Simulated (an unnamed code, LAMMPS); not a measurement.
## Ladder of methods for the bulk modulus B0 of bcc Li

Reference value: 13.8 GPa (measured, corrected for temperature and zero-point phonon effects, sources range from 13.1 to 13.9; as tabulated in Levämäki et al. (2014), arXiv:1402.3671).

| level (code) | value (GPa) | cell (Å³/atom) |
|---|---|---|
| MEAM library.meam-Li (LAMMPS) | 12.0 | 21.60 |
| SNAP Li_Zuo_JPCA2020.quadratic.snap (LAMMPS) | [?] | 20.87 |
| LDA (unnamed code) | [?] | 19.01 |
| PBE (unnamed code) | 13.9 | 20.26 |
| PBEsol (unnamed code) | 13.7 | 20.24 |
| r²SCAN (unnamed code) | 13.1 | 21.02 |
| HSE06 (unnamed code) | 13.4 | 20.76 |
| PBE0 (unnamed code) | 13.3 | 20.78 |

### Question
Fill in the missing entries.

### Answer

- SNAP Li_Zuo_JPCA2020.quadratic.snap (LAMMPS), value (GPa): 8.1
- LDA (unnamed code), value (GPa): 15.1

Errors against the reference: MEAM library.meam-Li -13.0 %, SNAP Li_Zuo_JPCA2020.quadratic.snap -41 %, LDA +9.4 %, PBE +0.7 %, PBEsol -0.7 %, r²SCAN -5.1 %, HSE06 -2.9 %, PBE0 -3.6 %.

Leaving aside MEAM library.meam-Li, SNAP Li_Zuo_JPCA2020.quadratic.snap, which can be fitted to such values or carry a doubt: Nearest, and too close to rank with a margin of 5.3 % (twice that across the reference) picked here for doubts on the reference and the settings: PBE (+0.7 %), PBEsol (-0.7 %), HSE06 (-2.9 %), PBE0 (-3.6 %), r²SCAN (-5.1 %). Farthest off: LDA (+9.4 %). Within 10 %: LDA, PBE, PBEsol, r²SCAN, HSE06, PBE0. Of the first-principles levels, DFT without exact exchange (LDA, PBE, PBEsol, r²SCAN) would do here.

Each level is taken at its own relaxed cell. Cutoffs and k meshes differ between the levels. The unnamed code's density-functional and Hartree–Fock values are scalar-relativistic unless marked +SOC, with PAW data made under PBE.

Empirical potentials (MEAM library.meam-Li) are fitted to chosen data, which need not cover the solid at hand: agreement can be built in, and what lay outside the fit can be far off. Machine-learned potentials (SNAP Li_Zuo_JPCA2020.quadratic.snap) are trained on DFT data, which may include these solids.

Differences are worked out from the printed values.
